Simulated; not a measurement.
Rock-salt RbF, treated with r²SCAN (PAW).

Settings: plane-wave cutoff 560 eV, 10×10×10 k mesh, Fermi–Dirac smearing 0.01 eV, scalar-relativistic PAW data made under PBE.

Pressure at four volumes; x = ln(V/22.379 Å³). One pressure is withheld.

| V (Å³/atom) | x | P (GPa) |
|---|---|---|
| 21.036 | -0.0619 | 2.186 |
| 22.379 | 0.0000 | -0.002 |
| 23.274 | 0.0392 | -1.074 |
| 23.722 | 0.0583 | ? |

**Question.** Pass a parabola P(x) through the three rows shown, estimate the bulk modulus and its pressure derivative near zero pressure, and predict the withheld pressure.

**Answer.** Slopes between the rows: (-0.002 − (2.186))/(0.0000 − (-0.0619)) = -35.35 and (-1.074 − (-0.002))/(0.0392 − (0.0000)) = -27.35 GPa. Their difference over the span 0.1011 is c = 8.00/0.1011 = 79.1 GPa, so P(x) = 2.186 + (-35.35)(x − (-0.0619)) + 79.1 (x − (-0.0619))(x − (0.0000)). At the middle row B = −dP/dx = −[-35.35 + 79.1 × 0.0619] = 30.5 GPa, and B′ = dB/dP = 2c/B = 5.2. At x = 0.0583 the parabola gives -1.509 GPa; the run gives -1.520 GPa. The Birch–Murnaghan fit to the energies at all volumes has B0 = 30.2 GPa and B′ = 5.1.

Measured, for comparison: bulk modulus 30.1 GPa (4 K, zero-point motion not removed; as tabulated in Doll and Stoll (1998), arXiv:cond-mat/9801031). Computed (rounded) less measured: bulk modulus +0.3 %.
